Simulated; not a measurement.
**C₆H₁₀: a spread of methods and bases**

How do the results and run time of C₆H₁₀ respond when the settings are drawn wide?

The runs use an electronic-structure code, Gaussian basis; the settings change from run to run.

## Step 1: The geometry

The geometry comes from an earlier relaxation with PBE0-D4 in a triple-zeta def2 set; it is a stationary point, not always the lowest conformer.

SMILES `C#CC(C)(C)C`, 16 atoms, charge 0, spin multiplicity 1.

Atoms are counted from 1 here; the program's logs count them from 0.

Bond lengths: C1–C2 1.201 Å, C1–H7 1.064 Å, C2–C3 1.463 Å, C3–C4 1.532 Å, C3–C5 1.532 Å, C3–C6 1.532 Å, C4–H8 1.093 Å, C4–H9 1.092 Å, C4–H10 1.092 Å, C5–H11 1.092 Å, C5–H12 1.093 Å, C5–H13 1.092 Å, C6–H14 1.092 Å, C6–H15 1.093 Å, C6–H16 1.092 Å. Angles: C2–C1–H7 180.0°, C1–C2–C3 180.0°, C2–C3–C4 109.2°, C2–C3–C5 109.2°, C2–C3–C6 109.2°, C4–C3–C5 109.8°, C4–C3–C6 109.8°, C5–C3–C6 109.8°, C3–C4–H8 109.8°, C3–C4–H9 110.9°, C3–C4–H10 110.9°, H8–C4–H9 108.5°, H8–C4–H10 108.5°, H9–C4–H10 108.2°, C3–C5–H11 110.9°, C3–C5–H12 109.8°, C3–C5–H13 110.9°, H11–C5–H12 108.5° and more.

As a file:

```mol
C6H10
  3D, bonds by distance, orders not assigned

 16 15  0  0  0  0  0  0  0  0999 V2000
    0.3961    1.6044   -2.0375 C   0  0
    0.2146    0.8696   -1.1050 C   0  0
   -0.0063   -0.0252    0.0317 C   0  0
    0.6652    0.5666    1.2749 C   0  0
    0.6006   -1.3962   -0.2822 C   0  0
   -1.5120   -0.1680    0.2741 C   0  0
    0.5569    2.2553   -2.8637 H   0  0
    0.5067   -0.0939    2.1316 H   0  0
    0.2488    1.5473    1.5125 H   0  0
    1.7396    0.6805    1.1200 H   0  0
    0.1376   -1.8330   -1.1689 H   0  0
    0.4415   -2.0737    0.5610 H   0  0
    1.6740   -1.3147   -0.4627 H   0  0
   -2.0098   -0.5846   -0.6035 H   0  0
   -1.6892   -0.8350    1.1221 H   0  0
   -1.9643    0.8005    0.4954 H   0  0
  1  2  8  0
  2  3  8  0
  3  4  8  0
  3  5  8  0
  3  6  8  0
  1  7  8  0
  4  8  8  0
  4  9  8  0
  4 10  8  0
  5 11  8  0
  5 12  8  0
  5 13  8  0
  6 14  8  0
  6 15  8  0
  6 16  8  0
M  END
```

## Step 2: PBEsol/def2-mTZVP

Set apart from the defaults: finite nuclei, high accuracy.

File in.yaml:

```yaml
crystal:
  periodic: [false, false, false]
  atoms:
    - {symbol: C, position_ang: [0.396099, 1.604367, -2.037541]}
    - {symbol: C, position_ang: [0.214562, 0.869584, -1.104959]}
    - {symbol: C, position_ang: [-0.006255, -0.025151, 0.031684]}
    - {symbol: C, position_ang: [0.665153, 0.566628, 1.274924]}
    - {symbol: C, position_ang: [0.600584, -1.396206, -0.282178]}
    - {symbol: C, position_ang: [-1.512038, -0.168026, 0.274141]}
    - {symbol: H, position_ang: [0.556917, 2.255312, -2.863711]}
    - {symbol: H, position_ang: [0.506737, -0.093875, 2.131610]}
    - {symbol: H, position_ang: [0.248770, 1.547264, 1.512542]}
    - {symbol: H, position_ang: [1.739631, 0.680536, 1.119976]}
    - {symbol: H, position_ang: [0.137600, -1.833020, -1.168928]}
    - {symbol: H, position_ang: [0.441548, -2.073683, 0.561038]}
    - {symbol: H, position_ang: [1.674014, -1.314659, -0.462687]}
    - {symbol: H, position_ang: [-2.009803, -0.584612, -0.603454]}
    - {symbol: H, position_ang: [-1.689228, -0.834952, 1.122134]}
    - {symbol: H, position_ang: [-1.964279, 0.800482, 0.495398]}
basis:
  gaussian: {orbitals: def2-mTZVP, nuclear_model: gaussian}
hamiltonian: {xc: {name: PBEsol}}
accuracy: high
```

The run is started by

```bash
$ dft run in.yaml --threads 2 --pin off --events-out ev --progress --plain --max-ram 22528MiB --backend cpu
```

What it wrote:

```text
Functional definition: PBEsol
  name "PBEsol"
  cite "Perdew et al., Phys. Rev. Lett. 100, 136406 (2008) doi:10.1103/PhysRevLett.100.136406"
  cite "Perdew, Burke & Ernzerhof, Phys. Rev. Lett. 77, 3865 (1996) doi:10.1103/PhysRevLett.77.3865"
  parent pbesol
  exchange = pbesol_x
  correlation = pbesol_c
3145 factors; integrals over basis functions are off by at most 3.6e-9 eV
mean field evaluation 1: about -6327.5983 eV, gradient 9.2e1 eV
mean field evaluation 2: about -6293.5149 eV, gradient 1.4e2 eV
mean field evaluation 4: about -6347.0965 eV, gradient 2.1e1 eV
mean field evaluation 8: about -6348.1244 eV, gradient 1.6e-1 eV
mean field evaluation 16: about -6348.1245 eV, gradient 1.4e-5 eV
mean field -6348.12450526 eV, -233.2892726551 hartree, gradient 1.6e-8 eV, S^2 0.000000; 0 other end points of the search recorded, 0 dependent functions left out
reference -6348.12450968 eV, -233.2892728175 hartree; 23, 23 occupied and 121, 121 virtual orbitals, 3145 factors
Total energy: -6348.12450968 eV, -233.2892728175 hartree
```

Run time: 7 s. Hardware: 2 threads of AMD EPYC 7R13, shared host.

## Step 3: rPW86-PBE/6-31G*

Set apart from the defaults: D3(BJ) dispersion.

Changes to in.yaml since step 2:

```diff
@@ -20,4 +20,3 @@
 basis:
-  gaussian: {orbitals: def2-mTZVP, nuclear_model: gaussian}
-hamiltonian: {xc: {name: PBEsol}}
-accuracy: high
+  gaussian: {orbitals: "6-31G*"}
+hamiltonian: {xc: {name: rPW86-PBE}, dispersion: d3bj}
```

The command is unchanged.

What it wrote:

```text
Functional definition: rPW86-PBE
  name "rPW86-PBE"
  cite "Murray, Lee & Langreth, J. Chem. Theory Comput. 5, 2754 (2009) doi:10.1021/ct900365q"
  cite "Perdew, Burke & Ernzerhof, Phys. Rev. Lett. 77, 3865 (1996) doi:10.1103/PhysRevLett.77.3865"
  parent pbe
  exchange = rpw86_x
  correlation = pbe_c
1434 factors; their error is unknown
mean field evaluation 1: about -6384.0971 eV, gradient 7.5e1 eV
mean field evaluation 2: about -6371.3012 eV, gradient 1.0e2 eV
mean field evaluation 4: about -6398.0836 eV, gradient 1.0e1 eV
mean field evaluation 8: about -6398.3240 eV, gradient 1.6e-1 eV
mean field evaluation 16: about -6398.2336 eV, gradient 2.1e-4 eV
mean field -6398.23360906 eV, -235.1307482545 hartree, gradient 5.1e-5 eV, S^2 0.000000; 0 other end points of the search recorded, 0 dependent functions left out
reference -6398.23369882 eV, -235.1307515530 hartree; 23, 23 occupied and 87, 87 virtual orbitals, 1434 factors
Total energy: -6398.60483527 eV, -235.1443905660 hartree
```

Wall time 3.5 s (2 threads of AMD EPYC 7R13, shared host).

## Step 4: CAM-B3LYP/def2-SVP

This run has finite nuclei.

Changes to in.yaml since step 3:

```diff
@@ -20,3 +20,3 @@
 basis:
-  gaussian: {orbitals: "6-31G*"}
-hamiltonian: {xc: {name: rPW86-PBE}, dispersion: d3bj}
+  gaussian: {orbitals: def2-SVP, nuclear_model: gaussian}
+hamiltonian: {xc: {name: CAM-B3LYP}}
```

Same command.

What it wrote:

```text
Functional definition: CAM-B3LYP
  name "CAM-B3LYP"
  cite "Yanai, Tew & Handy, Chem. Phys. Lett. 393, 51 (2004) doi:10.1016/j.cplett.2004.06.011"
  cite "Iikura, Tsuneda, Yanai & Hirao, J. Chem. Phys. 115, 3540 (2001) doi:10.1063/1.1383587"
  cite "Becke, Phys. Rev. A 38, 3098 (1988) doi:10.1103/PhysRevA.38.3098"
  cite "Lee, Yang & Parr, Phys. Rev. B 37, 785 (1988) doi:10.1103/PhysRevB.37.785"
  cite "Vosko, Wilk & Nusair, Can. J. Phys. 58, 1200 (1980) doi:10.1139/p80-159"
  parameter alpha = 0.19
  parameter beta = 0.46
  parameter omega = 0.33/bohr
  parameter ac = 0.81
  # Exact exchange under (alpha + beta erf(omega r))/r, Becke's under what is left of 1/r.
  exchange = (1 - alpha - beta)*b88_x + beta*b88_x_sr(omega) + alpha*exact_x + beta*exact_x_lr(omega)
  correlation = (1 - ac)*vwn5_c + ac*lyp_c
1528 factors; their error is unknown
380 factors; integrals over basis functions are off by at most 7.5e-6 eV
mean field evaluation 1: about -6368.1953 eV, gradient 5.2e1 eV
mean field evaluation 2: about -6370.6875 eV, gradient 4.1e1 eV
mean field evaluation 4: about -6374.9423 eV, gradient 3.0e0 eV
mean field evaluation 8: about -6374.9376 eV, gradient 3.7e-2 eV
mean field -6374.93756597 eV, -234.2746344617 hartree, gradient 3.4e-5 eV, S^2 0.000000; 0 other end points of the search recorded, 0 dependent functions left out
reference -6374.93768958 eV, -234.2746390042 hartree; 23, 23 occupied and 111, 111 virtual orbitals, 1528 factors
Total energy: -6374.93768958 eV, -234.2746390042 hartree
```

Wall time 2 s (2 threads of AMD EPYC 7R13, shared host).

## Step 5: PBE0/def2-mTZVPP

This run has finite nuclei, D4 dispersion, high accuracy.

Changes to in.yaml since step 4:

```diff
@@ -20,3 +20,5 @@
 basis:
-  gaussian: {orbitals: def2-SVP, nuclear_model: gaussian}
-hamiltonian: {xc: {name: CAM-B3LYP}}
+  gaussian: {orbitals: def2-mTZVPP, nuclear_model: gaussian}
+hamiltonian: {xc: {name: PBE0}, dispersion: d4}
+accuracy: high
+output: {forces: true}
```

Launched as before.

What it wrote:

```text
Functional definition: PBE0
  name "PBE0"
  cite "Adamo & Barone, J. Chem. Phys. 110, 6158 (1999) doi:10.1063/1.478522"
  cite "Perdew, Burke & Ernzerhof, Phys. Rev. Lett. 77, 3865 (1996) doi:10.1103/PhysRevLett.77.3865"
  parent pbe
  parameter a = 0.25
  parameter kappa = 0.804
  parameter beta = 0.06672455060314922
  exchange = (1 - a)*pbe_x(kappa = kappa, mu = beta*pi^2/3) + a*exact_x
  correlation = pbe_c(beta = beta)
3743 factors; integrals over basis functions are off by at most 2.5e-8 eV
mean field evaluation 1: about -6365.6881 eV, gradient 6.9e1 eV
mean field evaluation 2: about -6360.5930 eV, gradient 8.0e1 eV
mean field evaluation 4: about -6377.1398 eV, gradient 5.0e0 eV
mean field evaluation 8: about -6377.5882 eV, gradient 2.2e-1 eV
mean field evaluation 16: about -6377.5883 eV, gradient 4.4e-5 eV
mean field -6377.58831250 eV, -234.3720475998 hartree, gradient 1.9e-8 eV, S^2 0.000000; 0 other end points of the search recorded, 0 dependent functions left out
the calculation of the forces begins
reference -6377.58831546 eV, -234.3720477084 hartree; 23, 23 occupied and 141, 141 virtual orbitals, 3743 factors
Total energy: -6377.87870110 eV, -234.3827191841 hartree
Atom 0 at     0.396099     1.604367    -2.037541 Å, force     0.012880     0.052667    -0.067362 eV/Å
Atom 1 at     0.214562     0.869584    -1.104959 Å, force    -0.008702    -0.036116     0.046538 eV/Å
Atom 2 at    -0.006255    -0.025151     0.031684 Å, force     0.003596     0.015129    -0.018801 eV/Å
Atom 3 at     0.665153     0.566628     1.274924 Å, force     0.004729     0.005479     0.005785 eV/Å
Atom 4 at     0.600584    -1.396206    -0.282178 Å, force     0.004678    -0.007305    -0.004245 eV/Å
Atom 5 at    -1.512038    -0.168026     0.274141 Å, force    -0.009469     0.000987    -0.000483 eV/Å
Atom 6 at     0.556917     2.255312    -2.863711 Å, force    -0.000834    -0.003046     0.003475 eV/Å
Atom 7 at     0.506737    -0.093875     2.131610 Å, force    -0.002182    -0.012507     0.019236 eV/Å
Atom 8 at     0.248770     1.547264     1.512542 Å, force    -0.008706     0.020802     0.009847 eV/Å
Atom 9 at     1.739631     0.680536     1.119976 Å, force     0.024496     0.001457     0.001089 eV/Å
Atom 10 at     0.137600    -1.833020    -1.168928 Å, force    -0.009854    -0.013764    -0.017803 eV/Å
Atom 11 at     0.441548    -2.073683     0.561038 Å, force    -0.002179    -0.015842     0.016369 eV/Å
Atom 12 at     1.674014    -1.314659    -0.462687 Å, force     0.024394    -0.002302    -0.002076 eV/Å
Atom 13 at    -2.009803    -0.584612    -0.603454 Å, force    -0.013849    -0.011436    -0.016735 eV/Å
Atom 14 at    -1.689228    -0.834952     1.122134 Å, force    -0.006052    -0.013631     0.017404 eV/Å
Atom 15 at    -1.964279     0.800482     0.495398 Å, force    -0.012947     0.019427     0.007763 eV/Å
Dipole moment:    -0.024026    -0.097480     0.123993 e Å
```

Wall time 14 s (2 threads of AMD EPYC 7R13, shared host); peak memory 0.97 GiB.

Largest force 0.086 eV/Å, dipole 0.77 D.

## Step 6: B3LYP5/cc-pVTZ-DK

Options: multiplicity 3, coordinates scaled by 0.92, a grid of angular degree 23.

File in.yaml:

```yaml
crystal:
  periodic: [false, false, false]
  atoms:
    - {symbol: C, position_ang: [0.364411, 1.476017, -1.874538]}
    - {symbol: C, position_ang: [0.197397, 0.800017, -1.016563]}
    - {symbol: C, position_ang: [-0.005755, -0.023139, 0.029149]}
    - {symbol: C, position_ang: [0.611941, 0.521298, 1.172930]}
    - {symbol: C, position_ang: [0.552537, -1.284509, -0.259603]}
    - {symbol: C, position_ang: [-1.391075, -0.154584, 0.252209]}
    - {symbol: H, position_ang: [0.512364, 2.074887, -2.634614]}
    - {symbol: H, position_ang: [0.466198, -0.086365, 1.961081]}
    - {symbol: H, position_ang: [0.228868, 1.423483, 1.391539]}
    - {symbol: H, position_ang: [1.600460, 0.626093, 1.030378]}
    - {symbol: H, position_ang: [0.126592, -1.686379, -1.075413]}
    - {symbol: H, position_ang: [0.406224, -1.907789, 0.516155]}
    - {symbol: H, position_ang: [1.540093, -1.209487, -0.425672]}
    - {symbol: H, position_ang: [-1.849019, -0.537843, -0.555177]}
    - {symbol: H, position_ang: [-1.554090, -0.768155, 1.032363]}
    - {symbol: H, position_ang: [-1.807137, 0.736443, 0.455766]}
basis:
  gaussian: {orbitals: cc-pVTZ-DK, final_grid: {core_spheres: 8, valence_spheres: 7, degree: 23}}
magnetization: {spin_polarized: true, initial_magnetization: 2}
hamiltonian: {xc: {name: B3LYP5}}
output: {forces: true}
```

The run is started by

```bash
$ dft run in.yaml --threads 2 --pin off --events-out ev --progress --plain --max-ram 22528MiB --backend cuda --devices 0, --max-vram 18GiB
```

What it wrote:

```text
Functional definition: B3LYP5
  name "B3LYP5"
  cite "Stephens, Devlin, Chabalowski & Frisch, J. Phys. Chem. 98, 11623 (1994) doi:10.1021/j100096a001"
  cite "Becke, Phys. Rev. A 38, 3098 (1988) doi:10.1103/PhysRevA.38.3098"
  cite "Lee, Yang & Parr, Phys. Rev. B 37, 785 (1988) doi:10.1103/PhysRevB.37.785"
  cite "Vosko, Wilk & Nusair, Can. J. Phys. 58, 1200 (1980) doi:10.1139/p80-159"
  parameter a0 = 0.2
  parameter ax = 0.72
  parameter ac = 0.81
  exchange = (1 - a0 - ax)*slater_x + ax*b88_x + a0*exact_x
  correlation = (1 - ac)*vwn5_c + ac*lyp_c
1590 factors; their error is unknown
mean field evaluation 1: about -6353.8886 eV, gradient 6.6e1 eV
mean field evaluation 2: about -6332.4574 eV, gradient 9.0e1 eV
mean field evaluation 4: about -6373.2281 eV, gradient 6.0e0 eV
mean field evaluation 8: about -6373.5844 eV, gradient 2.0e-1 eV
mean field evaluation 16: about -6373.5658 eV, gradient 1.2e-3 eV
mean field evaluation 32: about -6373.5658 eV, gradient 9.7e-5 eV
mean field evaluation 64: about -6373.5658 eV, gradient 8.6e-2 eV
mean field evaluation 96: about -6373.5684 eV, gradient 1.3e-2 eV
mean field -6373.56594392 eV, -234.2242282809 hartree, gradient 2.2e-10 eV, S^2 2.004968; 7 other end points of the search recorded, 0 dependent functions left out
the calculation of the forces begins
reference -6373.56616686 eV, -234.2242364740 hartree; 24, 22 occupied and 296, 298 virtual orbitals, 1590 factors
Total energy: -6373.56616686 eV, -234.2242364740 hartree
Relativity: scalar
Atom 0 at     0.364411     1.476017    -1.874538 Å, force     3.352805    13.858382   -17.836594 eV/Å
Atom 1 at     0.197397     0.800017    -1.016563 Å, force    -2.990602   -12.766819    16.777365 eV/Å
Atom 2 at    -0.005755    -0.023139     0.029149 Å, force     0.410048     0.931662    -0.540192 eV/Å
Atom 3 at     0.611941     0.521298     1.172930 Å, force     0.536194     0.460914     1.024704 eV/Å
Atom 4 at     0.552537    -1.284509    -0.259603 Å, force     0.588255    -1.571066    -0.299333 eV/Å
Atom 5 at    -1.391075    -0.154584     0.252209 Å, force    -1.668738    -0.266152     0.295806 eV/Å
Atom 6 at     0.512364     2.074887    -2.634614 Å, force     0.598760     2.429272    -3.088350 eV/Å
Atom 7 at     0.466198    -0.086365     1.961081 Å, force    -0.444156    -2.116702     2.991427 eV/Å
Atom 8 at     0.228868     1.423483     1.391539 Å, force    -1.328252     3.341772     0.943391 eV/Å
Atom 9 at     1.600460     0.626093     1.030378 Å, force     3.672266     0.433201    -0.374054 eV/Å
Atom 10 at     0.126592    -1.686379    -1.075413 Å, force    -1.479199    -1.659823    -3.000501 eV/Å
Atom 11 at     0.406224    -1.907789     0.516155 Å, force    -0.485078    -2.581430     2.838144 eV/Å
Atom 12 at     1.540093    -1.209487    -0.425672 Å, force     3.626271     0.116581    -0.583431 eV/Å
Atom 13 at    -1.849019    -0.537843    -0.555177 Å, force    -1.870381    -1.432180    -2.896502 eV/Å
Atom 14 at    -1.554090    -0.768155     1.032363 Å, force    -0.868618    -2.361098     2.942002 eV/Å
Atom 15 at    -1.807137     0.736443     0.455766 Å, force    -1.649577     3.183486     0.806118 eV/Å
Dipole moment:    -0.022440    -0.103966     0.143804 e Å
```

It took 21 s on 1 × H100 (card shared with other runs) with 2 threads of AMD EPYC 7R13, shared host; peak host memory 0.97 GiB.

Largest force 22.835 eV/Å, dipole 0.86 D, ⟨S²⟩ 2.005.

## Step 7: CAM-B3LYP/pcseg-2

This run has unrestricted orbitals, a grid of angular degree 47, D3(BJ) dispersion.

File in.yaml:

```yaml
crystal:
  periodic: [false, false, false]
  atoms:
    - {symbol: C, position_ang: [0.396099, 1.604367, -2.037541]}
    - {symbol: C, position_ang: [0.214562, 0.869584, -1.104959]}
    - {symbol: C, position_ang: [-0.006255, -0.025151, 0.031684]}
    - {symbol: C, position_ang: [0.665153, 0.566628, 1.274924]}
    - {symbol: C, position_ang: [0.600584, -1.396206, -0.282178]}
    - {symbol: C, position_ang: [-1.512038, -0.168026, 0.274141]}
    - {symbol: H, position_ang: [0.556917, 2.255312, -2.863711]}
    - {symbol: H, position_ang: [0.506737, -0.093875, 2.131610]}
    - {symbol: H, position_ang: [0.248770, 1.547264, 1.512542]}
    - {symbol: H, position_ang: [1.739631, 0.680536, 1.119976]}
    - {symbol: H, position_ang: [0.137600, -1.833020, -1.168928]}
    - {symbol: H, position_ang: [0.441548, -2.073683, 0.561038]}
    - {symbol: H, position_ang: [1.674014, -1.314659, -0.462687]}
    - {symbol: H, position_ang: [-2.009803, -0.584612, -0.603454]}
    - {symbol: H, position_ang: [-1.689228, -0.834952, 1.122134]}
    - {symbol: H, position_ang: [-1.964279, 0.800482, 0.495398]}
basis:
  gaussian: {orbitals: pcseg-2, final_grid: {core_spheres: 20, valence_spheres: 16, degree: 47}}
magnetization: {spin_polarized: true, initial_magnetization: 0}
hamiltonian: {xc: {name: CAM-B3LYP}, dispersion: d3bj}
output: {forces: true}
```

The command is unchanged.

What it wrote:

```text
Functional definition: CAM-B3LYP
  name "CAM-B3LYP"
  cite "Yanai, Tew & Handy, Chem. Phys. Lett. 393, 51 (2004) doi:10.1016/j.cplett.2004.06.011"
  cite "Iikura, Tsuneda, Yanai & Hirao, J. Chem. Phys. 115, 3540 (2001) doi:10.1063/1.1383587"
  cite "Becke, Phys. Rev. A 38, 3098 (1988) doi:10.1103/PhysRevA.38.3098"
  cite "Lee, Yang & Parr, Phys. Rev. B 37, 785 (1988) doi:10.1103/PhysRevB.37.785"
  cite "Vosko, Wilk & Nusair, Can. J. Phys. 58, 1200 (1980) doi:10.1139/p80-159"
  parameter alpha = 0.19
  parameter beta = 0.46
  parameter omega = 0.33/bohr
  parameter ac = 0.81
  # Exact exchange under (alpha + beta erf(omega r))/r, Becke's under what is left of 1/r.
  exchange = (1 - alpha - beta)*b88_x + beta*b88_x_sr(omega) + alpha*exact_x + beta*exact_x_lr(omega)
  correlation = (1 - ac)*vwn5_c + ac*lyp_c
1480 factors; their error is unknown
444 factors; integrals over basis functions are off by at most 1.5e-5 eV
mean field evaluation 1: about -6371.7373 eV, gradient 4.8e1 eV
mean field evaluation 2: about -6373.5002 eV, gradient 4.2e1 eV
mean field evaluation 4: about -6382.2559 eV, gradient 2.9e0 eV
mean field evaluation 8: about -6382.2939 eV, gradient 1.5e-2 eV
mean field evaluation 16: about -6382.2485 eV, gradient 3.1e-5 eV
mean field -6382.24847358 eV, -234.5433053607 hartree, gradient 3.1e-5 eV, S^2 0.000000; 0 other end points of the search recorded, 0 dependent functions left out
the calculation of the forces begins
reference -6382.24863137 eV, -234.5433111594 hartree; 23, 23 occupied and 297, 297 virtual orbitals, 1480 factors
Total energy: -6382.52481636 eV, -234.5534607706 hartree
Atom 0 at     0.396099     1.604367    -2.037541 Å, force    -0.093029    -0.375931     0.476545 eV/Å
Atom 1 at     0.214562     0.869584    -1.104959 Å, force     0.126150     0.509731    -0.646298 eV/Å
Atom 2 at    -0.006255    -0.025151     0.031684 Å, force    -0.006739    -0.026609     0.034114 eV/Å
Atom 3 at     0.665153     0.566628     1.274924 Å, force     0.053526     0.039062     0.116962 eV/Å
Atom 4 at     0.600584    -1.396206    -0.282178 Å, force     0.048522    -0.125082    -0.013195 eV/Å
Atom 5 at    -1.512038    -0.168026     0.274141 Å, force    -0.128591    -0.022051     0.033484 eV/Å
Atom 6 at     0.556917     2.255312    -2.863711 Å, force    -0.015501    -0.062446     0.078896 eV/Å
Atom 7 at     0.506737    -0.093875     2.131610 Å, force     0.019172     0.067922    -0.077244 eV/Å
Atom 8 at     0.248770     1.547264     1.512542 Å, force     0.041091    -0.090105    -0.017740 eV/Å
Atom 9 at     1.739631     0.680536     1.119976 Å, force    -0.098428    -0.009035     0.018982 eV/Å
Atom 10 at     0.137600    -1.833020    -1.168928 Å, force     0.045182     0.036243     0.082250 eV/Å
Atom 11 at     0.441548    -2.073683     0.561038 Å, force     0.018987     0.058965    -0.084571 eV/Å
Atom 12 at     1.674014    -1.314659    -0.462687 Å, force    -0.098500    -0.012324     0.016177 eV/Å
Atom 13 at    -2.009803    -0.584612    -0.603454 Å, force     0.041733     0.038253     0.083175 eV/Å
Atom 14 at    -1.689228    -0.834952     1.122134 Å, force     0.009065     0.064695    -0.081944 eV/Å
Atom 15 at    -1.964279     0.800482     0.495398 Å, force     0.037360    -0.091288    -0.019594 eV/Å
Dipole moment:    -0.022541    -0.091456     0.116330 e Å
```

Run time: 5.5 s. Hardware: 1 × H100 (card shared with other runs) with 2 threads of AMD EPYC 7R13, shared host; peak host memory 1 GiB.

Largest force 0.833 eV/Å, dipole 0.72 D, ⟨S²⟩ 0.000.

(Part 1 of 2 ends here.)
